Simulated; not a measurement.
**AlP (triplet): the correlation ladder at distance Al1–P2 = 6.090 Å, 6-31G**

How much of the correlation energy of AlP (triplet) does each wave-function method recover here?

Program: an electronic-structure code, Gaussian basis. Level of theory: 6-31G, core rule «outside noble gas», up to 10 orbitals frozen. These are calculated values, not measurements.

The runs, in order: UHF; CCSD(T) on ROHF; CCSD(T) on UHF; BCCD(T) on ROHF; CISD; CCSDT(Q) on ROHF; CCSDT(Q) on UHF; CISDTQ; CCSDTQ on ROHF; CCSDTQ on UHF; CASSCF and MRCISD+Q, 4 electrons in 4 orbitals; CASSCF and NEVPT2, 4 electrons in 4 orbitals; CASSCF and MRCISD+Q, 8 electrons in 8 orbitals; CASSCF and NEVPT2, 8 electrons in 8 orbitals; Full CI.

19 further runs of the same task are left out: 1 for a known fault of the program, 11 that didn't finish, 7 set aside as unsound or not needed.

### 1 What is computed

The geometry derives from a PBE0/def2-TZVP stationary point (not a proven minimum). One bond is set to the value named and the two fragments are kept rigid.

2 atoms, charge 0, spin multiplicity 3.

Atoms are counted from 1 here; the program's logs count them from 0.

No contacts short enough for the rule that draws bonds.

In the tables R marks a restricted open-shell determinant and U an unrestricted one; 'pair' is the active space of 4 electrons in 4 orbitals; 'valence' is the active space of 8 electrons in 8 orbitals; energies count from the table's Hartree-Fock row.

### 2 UHF

File in.yaml:

```yaml
crystal:
  periodic: [false, false, false]
  atoms:
    - {symbol: Al, position_ang: [0.000000, 0.000000, 0.000000]}
    - {symbol: P, position_ang: [0.000000, 0.000000, 6.090000]}
basis:
  gaussian: {orbitals: 6-31G}
magnetization: {spin_polarized: true, initial_magnetization: 2}
hamiltonian: {xc: hf}
output: {orbitals: {seedname: orbitals}}
```

Run with:

```
dft run in.yaml --threads 1 --pin off --events-out ev --progress --plain --max-ram 2393MiB
```

The program printed:

```text
Functional definition: HF
  name "HF"
  cite "Fock, Z. Phys. 61, 126 (1930) doi:10.1007/BF01340294"
  parent pbe
  exchange = exact_x
  correlation = 0
278 factors; integrals over basis functions are off by at most 3.4e-4 eV
mean field evaluation 1: about -15847.1841 eV, gradient 7.8e0 eV
mean field evaluation 2: about -15847.1848 eV, gradient 7.8e0 eV
mean field evaluation 4: about -15847.6243 eV, gradient 5.2e0 eV
mean field evaluation 8: about -15849.0080 eV, gradient 3.3e0 eV
mean field evaluation 16: about -15851.8106 eV, gradient 1.6e-2 eV
mean field evaluation 32: about -15851.8095 eV, gradient 9.1e-3 eV
mean field evaluation 64: about -15838.9330 eV, gradient 1.0e1 eV
mean field evaluation 96: about -15850.5273 eV, gradient 1.0e-1 eV
mean field evaluation 128: about -15848.6521 eV, gradient 2.7e-1 eV
mean field -15851.80964250 eV, -582.5432596193 hartree, gradient 4.4e-6 eV, S^2 2.998627; 6 other end points of the search recorded, 0 dependent functions left out
reference -15851.80964250 eV, -582.5432596193 hartree; 15, 13 occupied and 11, 13 virtual orbitals, 278 factors
Total energy: -15851.80964250 eV, -582.5432596193 hartree
```

Run time: 0.45 s. Hardware: 1 thread of Arm Neoverse V1, shared host.

From the report: ⟨S²⟩ of the determinant 2.999 (pure triplet: 2.00). The determinant is far from a pure spin state, so its energy mixes those of several spin states (harmless only where they are near-degenerate, as at dissociation).

### 3 CCSD(T) on ROHF

File in.yaml:

```yaml
crystal:
  periodic: [false, false, false]
  atoms:
    - {symbol: Al, position_ang: [0.000000, 0.000000, 0.000000]}
    - {symbol: P, position_ang: [0.000000, 0.000000, 6.090000]}
basis:
  gaussian: {orbitals: 6-31G}
magnetization: {spin_polarized: false, initial_magnetization: 2}
correlation: {method: ccsd_t, electrons: outside_noble_gas}
output: {forces: true}
```

Launched as before.

The program printed, cut to the lines that bear on the results:

```text
Functional definition: HF
  name "HF"
  cite "Fock, Z. Phys. 61, 126 (1930) doi:10.1007/BF01340294"
  parent pbe
[...]
278 factors; integrals over basis functions are off by at most 3.4e-4 eV
[...]
mean field -15849.28615413 eV, -582.4505231323 hartree, gradient 2.9e-6 eV, S^2 2.000000; 34 other end points of the search recorded, 0 dependent functions left out
[...]
determinant -15849.28615413 eV, -582.4505231323 hartree, with singles and doubles -15851.00399565 eV, -582.5136526436 hartree
determinant -15849.27745467 eV, -582.4502034328 hartree, with singles and doubles -15851.03917814 eV, -582.5149455765 hartree
determinant -15849.27454926 eV, -582.4500966612 hartree, with singles and doubles -15851.03872620 eV, -582.5149289679 hartree
determinant -15849.26735609 eV, -582.4498323172 hartree, with singles and doubles -15851.05354704 eV, -582.5154736236 hartree
[...]
unrestricted determinant -15851.80964250 eV, -582.5432596193 hartree, S^2 2.9986
10 core orbitals not correlated: weight in the atoms' cores, before any rotation towards them, 1.000 or more for the frozen orbitals, at most 0.000 for the correlated occupied ones
reference -15848.68060194 eV, -582.4282694996 hartree; 5, 3 occupied and 11, 13 virtual orbitals, 278 factors
second order -2.35178922 eV of doubles, -0.05144786 eV of singles
cycle   1  -4.34978206 eV  change   -3.1e-7 eV  update   1.7e-6
[...]
cycle  18  -4.34977894 eV  change    2.5e-8 eV  update   2.5e-8
perturbative correction -0.00480496 eV, -0.0001765789 hartree
WARN: these amplitudes may be one of several solutions (largest doubles amplitude 0.12, level shift 4.70 eV)
[...]
Total energy: -15853.03518583 eV, -582.5882975061 hartree
Atom 0 at     0.000000     0.000000     0.000000 Å, force     0.000000     0.000000    -0.013063 eV/Å
Atom 1 at     0.000000     0.000000     6.090000 Å, force    -0.000000    -0.000000     0.013063 eV/Å
Dipole moment:     0.000000    -0.000000     0.088617 e Å
```

Run time: 4.6 s. Hardware: 1 thread of Arm Neoverse V1, shared host.

From the report: correlation -4.3546 eV; T1 0.404; largest double amplitude 0.12. The report flags that the cluster equations may have other roots.

### 4 CCSD(T) on UHF

in.yaml: that of step 3 with these lines changed.

```diff
@@ -7,3 +7,3 @@
   gaussian: {orbitals: 6-31G}
-magnetization: {spin_polarized: false, initial_magnetization: 2}
+magnetization: {spin_polarized: true, initial_magnetization: 2}
 correlation: {method: ccsd_t, electrons: outside_noble_gas}
```

Launched as before.

The program printed, cut to the lines that bear on the results:

```text
Functional definition: HF
  name "HF"
  cite "Fock, Z. Phys. 61, 126 (1930) doi:10.1007/BF01340294"
  parent pbe
[...]
278 factors; integrals over basis functions are off by at most 3.4e-4 eV
[...]
mean field -15851.80964250 eV, -582.5432596193 hartree, gradient 9.5e-6 eV, S^2 2.998627; 28 other end points of the search recorded, 0 dependent functions left out
determinant -15851.80964250 eV, -582.5432596193 hartree, with singles and doubles -15853.03727139 eV, -582.5883741491 hartree
determinant -15851.80849470 eV, -582.5432174387 hartree, with singles and doubles -15853.03478272 eV, -582.5882826921 hartree
determinant -15850.52944630 eV, -582.4962132768 hartree, with singles and doubles -15849.61341816 eV, -582.4625498637 hartree
determinant -15850.52752612 eV, -582.4961427116 hartree, with singles and doubles -15850.27289306 eV, -582.4867851193 hartree
[...]
determinant -15848.65185331 eV, -582.4272130070 hartree, with singles and doubles -15851.65248882 eV, -582.5374843283 hartree
10 core orbitals not correlated: weight in the atoms' cores, before any rotation towards them, 1.000 or more for the frozen orbitals, at most 0.000 for the correlated occupied ones
reference -15851.80964250 eV, -582.5432596193 hartree; 5, 3 occupied and 11, 13 virtual orbitals, 278 factors
second order -0.77370826 eV of doubles, -0.00000000 eV of singles
cycle   1  -1.22799982 eV  change   -5.0e-7 eV  update   2.6e-6
[...]
cycle  14  -1.22800017 eV  change  -9.1e-11 eV  update  8.3e-10
perturbative correction -0.00578182 eV, -0.0002124778 hartree
[...]
Total energy: -15853.04342448 eV, -582.5886002709 hartree
Atom 0 at     0.000000     0.000000     0.000000 Å, force    -0.000000    -0.000000     0.007392 eV/Å
Atom 1 at     0.000000     0.000000     6.090000 Å, force     0.000000     0.000000    -0.007392 eV/Å
Dipole moment:     0.000000    -0.000000    -0.017568 e Å
```

Run time: 3.9 s. Hardware: 1 thread of Arm Neoverse V1, shared host.

From the report: ⟨S²⟩ of the determinant 2.999 (pure triplet: 2.00); correlation -1.2338 eV; T1 0.007; largest double amplitude 0.11. The determinant is far from a pure spin state, so its energy mixes those of several spin states (harmless only where they are near-degenerate, as at dissociation).

### 5 BCCD(T) on ROHF

File in.yaml:

```yaml
crystal:
  periodic: [false, false, false]
  atoms:
    - {symbol: Al, position_ang: [0.000000, 0.000000, 0.000000]}
    - {symbol: P, position_ang: [0.000000, 0.000000, 6.090000]}
basis:
  gaussian: {orbitals: 6-31G}
magnetization: {spin_polarized: false, initial_magnetization: 2}
correlation: {method: bccd_t, electrons: outside_noble_gas}
```

The command is unchanged.

The program printed, cut to the lines that bear on the results:

```text
Functional definition: HF
  name "HF"
  cite "Fock, Z. Phys. 61, 126 (1930) doi:10.1007/BF01340294"
  parent pbe
[...]
278 factors; integrals over basis functions are off by at most 3.4e-4 eV
[...]
mean field -15849.28615413 eV, -582.4505231323 hartree, gradient 2.9e-6 eV, S^2 2.000000; 34 other end points of the search recorded, 0 dependent functions left out
[...]
determinant -15849.28615413 eV, -582.4505231323 hartree, with singles and doubles -15851.00399565 eV, -582.5136526436 hartree
determinant -15849.27745467 eV, -582.4502034328 hartree, with singles and doubles -15851.03917814 eV, -582.5149455765 hartree
determinant -15849.27454926 eV, -582.4500966612 hartree, with singles and doubles -15851.03872620 eV, -582.5149289679 hartree
determinant -15849.26735609 eV, -582.4498323172 hartree, with singles and doubles -15851.05354704 eV, -582.5154736236 hartree
[...]
determinant -15847.89217819 eV, -582.3992954614 hartree, with singles and doubles -15852.06663449 eV, -582.5527039010 hartree
determinant -15847.89217819 eV, -582.3992954614 hartree, with singles and doubles -15853.03341505 eV, -582.5882324310 hartree
unrestricted determinant -15851.80964250 eV, -582.5432596193 hartree, S^2 2.9986
10 core orbitals not correlated: weight in the atoms' cores, before any rotation towards them, 1.000 or more for the frozen orbitals, at most 0.000 for the correlated occupied ones
reference -15848.68060194 eV, -582.4282694996 hartree; 5, 3 occupied and 11, 13 virtual orbitals, 278 factors
second order -2.35178922 eV of doubles, -0.05144786 eV of singles
cycle   1  -4.48273706 eV  change   -1.3e-1 eV  update   5.9e-2
[...]
cycle  32  -4.35626882 eV  change    1.6e-6 eV  update   2.2e-6
perturbative correction -0.00607980 eV, -0.0002234285 hartree
WARN: these amplitudes may be one of several solutions (largest doubles amplitude 0.11, level shift 4.70 eV)
Total energy: -15853.04295056 eV, -582.5885828545 hartree
```

It took 6.5 s on 1 thread of Arm Neoverse V1, shared host.

From the report: correlation -4.3623 eV; largest double amplitude 0.11. The report flags that the cluster equations may have other roots.

### 6 CISD

in.yaml: that of step 5 with these lines changed.

```diff
@@ -8,2 +8,2 @@
 magnetization: {spin_polarized: false, initial_magnetization: 2}
-correlation: {method: bccd_t, electrons: outside_noble_gas}
+correlation: {active_space: {ras: {orbitals: [3, 2, 11], electrons: 8, max_holes: 2, max_particles: 2}, fixed_orbitals: true}}
```

Same command.

The program printed, cut to the lines that bear on the results:

```text
Functional definition: HF
  name "HF"
  cite "Fock, Z. Phys. 61, 126 (1930) doi:10.1007/BF01340294"
  parent pbe
[...]
278 factors; integrals over basis functions are off by at most 3.4e-4 eV
[...]
mean field -15849.28615413 eV, -582.4505231323 hartree, gradient 2.9e-6 eV, S^2 2.000000; 30 other end points of the search recorded, 0 dependent functions left out
reference -15849.28615413 eV, -582.4505231323 hartree; 15, 13 occupied and 11, 13 virtual orbitals, 278 factors
state -15851.96237318 eV, -582.5488723683 hartree
Total energy: -15851.96237318 eV, -582.5488723683 hartree
```

It took 2.5 s on 1 thread of Arm Neoverse V1, shared host.

From the report: 2,650 determinants.

### 7 CCSDT(Q) on ROHF

in.yaml: that of step 6 with these lines changed.

```diff
@@ -8,2 +8,2 @@
 magnetization: {spin_polarized: false, initial_magnetization: 2}
-correlation: {active_space: {ras: {orbitals: [3, 2, 11], electrons: 8, max_holes: 2, max_particles: 2}, fixed_orbitals: true}}
+correlation: {method: ccsdt_q, electrons: outside_noble_gas}
```

Same command.

The program printed, cut to the lines that bear on the results:

```text
Functional definition: HF
  name "HF"
  cite "Fock, Z. Phys. 61, 126 (1930) doi:10.1007/BF01340294"
  parent pbe
[...]
470 factors; integrals over basis functions are off by at most 7.8e-8 eV
[...]
mean field -15849.28616556 eV, -582.4505235523 hartree, gradient 2.5e-6 eV, S^2 2.000000; 34 other end points of the search recorded, 0 dependent functions left out
[...]
determinant -15849.28616556 eV, -582.4505235523 hartree, with singles and doubles -15851.00398471 eV, -582.5136522419 hartree
determinant -15849.27746351 eV, -582.4502037578 hartree, with singles and doubles -15851.03909337 eV, -582.5149424611 hartree
determinant -15849.27455879 eV, -582.4500970112 hartree, with singles and doubles -15851.03863729 eV, -582.5149257005 hartree
determinant -15849.26736341 eV, -582.4498325862 hartree, with singles and doubles -15851.05353355 eV, -582.5154731280 hartree
[...]
determinant -15847.89215201 eV, -582.3992944993 hartree, with singles and doubles -15852.06660341 eV, -582.5527027588 hartree
determinant -15847.89215201 eV, -582.3992944993 hartree, with singles and doubles -15853.03341892 eV, -582.5882325732 hartree
unrestricted determinant -15851.80964717 eV, -582.5432597910 hartree, S^2 2.9986
10 core orbitals not correlated: weight in the atoms' cores, before any rotation towards them, 1.000 or more for the frozen orbitals, at most 0.000 for the correlated occupied ones
reference -15848.68056606 eV, -582.4282681811 hartree; 5, 3 occupied and 11, 13 virtual orbitals, 470 factors
second order -2.35185823 eV of doubles, -0.05144859 eV of singles
cycle   1  -4.34982026 eV  change    1.2e-7 eV  update   1.3e-2
[...]
cycle  64  -4.36412740 eV  change   -4.4e-8 eV  update   1.2e-7
perturbative correction 0.00287731 eV, 0.0001057391 hartree
WARN: these amplitudes may be one of several solutions (largest doubles amplitude 0.56, level shift 4.70 eV)
Total energy: -15853.04181615 eV, -582.5885411659 hartree
```

It took 13 s on 1 thread of Arm Neoverse V1, shared host.

From the report: correlation -4.3613 eV; T1 0.312; largest double amplitude 0.56. The report flags that the cluster equations may have other roots.

### 8 CCSDT(Q) on UHF

in.yaml: that of step 7 with these lines changed.

```diff
@@ -7,3 +7,3 @@
   gaussian: {orbitals: 6-31G}
-magnetization: {spin_polarized: false, initial_magnetization: 2}
+magnetization: {spin_polarized: true, initial_magnetization: 2}
 correlation: {method: ccsdt_q, electrons: outside_noble_gas}
```

Launched as before.

The program printed, cut to the lines that bear on the results:

```text
Functional definition: HF
  name "HF"
  cite "Fock, Z. Phys. 61, 126 (1930) doi:10.1007/BF01340294"
  parent pbe
[...]
470 factors; integrals over basis functions are off by at most 7.8e-8 eV
[...]
mean field -15851.80964717 eV, -582.5432597910 hartree, gradient 2.7e-6 eV, S^2 2.998627; 28 other end points of the search recorded, 0 dependent functions left out
determinant -15851.80964717 eV, -582.5432597910 hartree, with singles and doubles -15853.03726363 eV, -582.5883738637 hartree
determinant -15851.80849896 eV, -582.5432175950 hartree, with singles and doubles -15853.03477424 eV, -582.5882823805 hartree
determinant -15850.52945805 eV, -582.4962137088 hartree, with singles and doubles -15849.61320776 eV, -582.4625421314 hartree
determinant -15850.52753182 eV, -582.4961429210 hartree, with singles and doubles -15850.27282478 eV, -582.4867826099 hartree
[...]
determinant -15851.80964717 eV, -582.5432597910 hartree, with singles and doubles -15853.03763373 eV, -582.5883874646 hartree
determinant -15851.80849896 eV, -582.5432175950 hartree, with singles and doubles -15853.03501889 eV, -582.5882913712 hartree
determinant -15848.65181856 eV, -582.4272117300 hartree, with singles and doubles -15851.65244248 eV, -582.5374826253 hartree
10 core orbitals not correlated: weight in the atoms' cores, before any rotation towards them, 1.000 or more for the frozen orbitals, at most 0.000 for the correlated occupied ones
reference -15851.80964717 eV, -582.5432597910 hartree; 5, 3 occupied and 11, 13 virtual orbitals, 470 factors
second order -0.77372702 eV of doubles, -0.00000000 eV of singles
cycle   1  -1.04912643 eV  change   -2.8e-1 eV  update   6.1e-2
[...]
cycle  35  -1.23707798 eV  change   -3.0e-9 eV  update   9.2e-7
perturbative correction -0.00013994 eV, -0.0000051428 hartree
Total energy: -15853.04686510 eV, -582.5887267112 hartree
```

Run time: 9.5 s. Hardware: 1 thread of Arm Neoverse V1, shared host.

From the report: ⟨S²⟩ of the determinant 2.999 (pure triplet: 2.00); correlation -1.2372 eV; T1 0.008; largest double amplitude 0.16. The determinant is far from a pure spin state, so its energy mixes those of several spin states (harmless only where they are near-degenerate, as at dissociation).

### 9 CISDTQ

File in.yaml:

```yaml
crystal:
  periodic: [false, false, false]
  atoms:
    - {symbol: Al, position_ang: [0.000000, 0.000000, 0.000000]}
    - {symbol: P, position_ang: [0.000000, 0.000000, 6.090000]}
basis:
  gaussian: {orbitals: 6-31G}
magnetization: {spin_polarized: false, initial_magnetization: 2}
correlation: {active_space: {ras: {orbitals: [3, 2, 11], electrons: 8, max_holes: 4, max_particles: 4}, fixed_orbitals: true}}
```

Launched as before.

The program printed, cut to the lines that bear on the results:

```text
Functional definition: HF
  name "HF"
  cite "Fock, Z. Phys. 61, 126 (1930) doi:10.1007/BF01340294"
  parent pbe
[...]
278 factors; integrals over basis functions are off by at most 3.4e-4 eV
[...]
mean field -15849.28615413 eV, -582.4505231323 hartree, gradient 2.9e-6 eV, S^2 2.000000; 30 other end points of the search recorded, 0 dependent functions left out
reference -15849.28615413 eV, -582.4505231323 hartree; 15, 13 occupied and 11, 13 virtual orbitals, 278 factors
state -15853.02634043 eV, -582.5879724436 hartree
Total energy: -15853.02634043 eV, -582.5879724436 hartree
```

Wall time 5.5 s (1 thread of Arm Neoverse V1, shared host).

From the report: 142,538 determinants.

### 10 CCSDTQ on ROHF

in.yaml: that of step 9 with these lines changed.

```diff
@@ -8,2 +8,2 @@
 magnetization: {spin_polarized: false, initial_magnetization: 2}
-correlation: {active_space: {ras: {orbitals: [3, 2, 11], electrons: 8, max_holes: 4, max_particles: 4}, fixed_orbitals: true}}
+correlation: {method: ccsdtq, electrons: outside_noble_gas}
```

The command is unchanged.

The program printed, cut to the lines that bear on the results:

```text
Functional definition: HF
  name "HF"
  cite "Fock, Z. Phys. 61, 126 (1930) doi:10.1007/BF01340294"
  parent pbe
[...]
470 factors; integrals over basis functions are off by at most 7.8e-8 eV
[...]
mean field -15849.28616556 eV, -582.4505235523 hartree, gradient 2.5e-6 eV, S^2 2.000000; 34 other end points of the search recorded, 0 dependent functions left out
[...]
determinant -15849.28616556 eV, -582.4505235523 hartree, with singles and doubles -15851.00398471 eV, -582.5136522419 hartree
determinant -15849.27746351 eV, -582.4502037578 hartree, with singles and doubles -15851.03909337 eV, -582.5149424611 hartree
determinant -15849.27455879 eV, -582.4500970112 hartree, with singles and doubles -15851.03863729 eV, -582.5149257005 hartree
determinant -15849.26736341 eV, -582.4498325862 hartree, with singles and doubles -15851.05353355 eV, -582.5154731280 hartree
[...]
determinant -15848.68056606 eV, -582.4282681811 hartree, with singles and doubles -15853.03038643 eV, -582.5881211314 hartree
determinant -15847.89215201 eV, -582.3992944993 hartree, with singles and doubles -15852.06660341 eV, -582.5527027588 hartree
determinant -15847.89215201 eV, -582.3992944993 hartree, with singles and doubles -15853.03341892 eV, -582.5882325732 hartree
unrestricted determinant -15851.80964717 eV, -582.5432597910 hartree, S^2 2.9986
10 core orbitals not correlated: weight in the atoms' cores, before any rotation towards them, 1.000 or more for the frozen orbitals, at most 0.000 for the correlated occupied ones
reference -15848.68056606 eV, -582.4282681811 hartree; 5, 3 occupied and 11, 13 virtual orbitals, 470 factors
second order -2.35185823 eV of doubles, -0.05144859 eV of singles
cycle   1  -4.34982026 eV  change    1.2e-7 eV  update   1.3e-2
[...]
cycle 113  -4.36645538 eV  change    1.3e-9 eV  update   3.2e-7
WARN: these amplitudes may be one of several solutions (largest doubles amplitude 0.83, level shift 4.70 eV)
Total energy: -15853.04702144 eV, -582.5887324566 hartree
```

Run time: 85 s. Hardware: 1 thread of Arm Neoverse V1, shared host; peak memory 0.27 GiB.

From the report: correlation -4.3665 eV; T1 0.251; largest double amplitude 0.83. The report flags that the cluster equations may have other roots.

[end of part 1 of 2]
